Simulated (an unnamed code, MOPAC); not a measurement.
Gas-phase reaction in SMILES: CCCC → 2 [CH2]C (C2H5) (the C-C bond breaks)

Wanted: bond dissociation energy (enthalpy at 298 K), in kcal/mol. Set-up: no spin-orbit coupling; six Cartesian d functions in 6-31G* and its kin unless marked 5d; non-relativistic; dispersion terms only where a functional's name holds one; UHF or UKS for open shells. Ab initio and DFT rows: single points at B3LYP-D3(BJ) geometries (unnamed code), with unscaled harmonic terms from B3LYP/6-31G* at its own minima. Semi-empirical rows: MOPAC heats of formation at their own minima for 298 K.

```tsv
species	coefficient	E at B3LYP/6-31G* (unnamed code), Eh	E at B3LYP/def2-TZVPD (unnamed code), Eh	H(298 K) - E, kcal/mol	heat of formation at AM1 (MOPAC), kcal/mol
CCCC	-1	-158.45785	-158.52091	87.54	-31.18
[CH2]C (C2H5)	+2	-79.15777	-79.19286	40.50	15.46
```

Measured values: Active Thermochemical Tables 1.112 (ions: stationary electron), as tabulated in the package chemicals; G2/97 table in ASE (Curtiss et al.); they hold spin-orbit and core effects, anharmonicity and other conformers.  Value to compare with, the measured value: 87.9 kcal/mol. 1 Eh = 627.5095 kcal/mol.

### Question
Work the quantity out at each level, and compare with the measured value.

### Answer

- B3LYP/6-31G*: the sum of coefficient times E is 0.14231 Eh, or 89.30 kcal/mol; the thermal terms add -6.54. Result: 82.8 kcal/mol. Its error against the measured value is -5.1 kcal/mol.
- B3LYP/def2-TZVPD: the sum of coefficient times E is 0.13519 Eh, or 84.83 kcal/mol; the thermal terms add -6.54. Result: 78.3 kcal/mol. Its error against the measured value is -9.6 kcal/mol.
- AM1: the sum of coefficient times heat of formation is 62.10 kcal/mol; it needs no thermal term. Its error against the measured value is -25.8 kcal/mol.
